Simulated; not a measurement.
We consider rock-salt BaO, described by r²SCAN0 (plane waves, PAW).

Run with plane-wave cutoff 520 eV, 8×8×8 k mesh, Fermi–Dirac smearing 0.01 eV, scalar-relativistic PAW data made under PBE.

Computed at the level's own relaxed cell.

Question: Predict the band gap, volume per atom, pressure derivative B′ of the bulk modulus and Γ–Γ gap.

Answer: 
- band gap = 4.23 eV (on the SCF k mesh)
- volume per atom = 21.02 Å³/atom
- pressure derivative B′ of the bulk modulus = 4.5
- Γ–Γ gap = 6.60 eV

Measured, for comparison: band gap 4.4 eV (temperature not stated, not corrected to a static lattice; as tabulated in Abedi et al. (2022), arXiv:2211.14644); equilibrium volume per atom 21.25 Å³/atom (300 K, not corrected to a static lattice; as tabulated in Santana et al. (2016), arXiv:1608.06321). Computed (rounded) less measured: equilibrium volume per atom -1.1 %. A static lattice is as a rule a little smaller and stiffer than an uncorrected measurement, which narrows the difference in the equilibrium volume per atom and would widen misses of the other sign.

Spin–orbit coupling is not included.

Static lattice: no zero-point or thermal effects.
